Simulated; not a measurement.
According to DFT-PBE with PAW potentials, Ta$_{5}$Si$_{3}$ in the tetragonal phase (I4/mcm; Ta on 16l, Ta on 4c, Si on 8h, Si on 4a) relaxes to a = 6.557 Å, c = 11.934 Å. Its formation energy from the elements is -0.62 eV/atom, with no fitted shifts.

Electronic character: metallic (no gap).

Measured, for comparison: ΔH_f (eV/atom) -0.39 [room temperature; 298 K; as given in Amanda Wang, Ryan Kingsbury, Matthew McDermott et al., Scientific Reports (2021), doi:10.1038/s41598-021-94550-5] against -0.62. The calculation is for a static lattice.

The workflow started from a Materials Project entry (that database holds measured and hypothetical structures alike); the Crystallography Open Database files this formula in space group No. 140, but the cells were not matched. Its standing as an ambient phase is unchecked. Symmetry was held in the PBE relaxation; its stability against distortions is not shown here. No spin polarisation was allowed. The references are the lowest solids computed at this level, not always the standard phases. Scalar-relativistic: spin–orbit coupling is off unless named, which matters more the heavier the elements.

Potentials: the earlier of the program's two PAW sets.
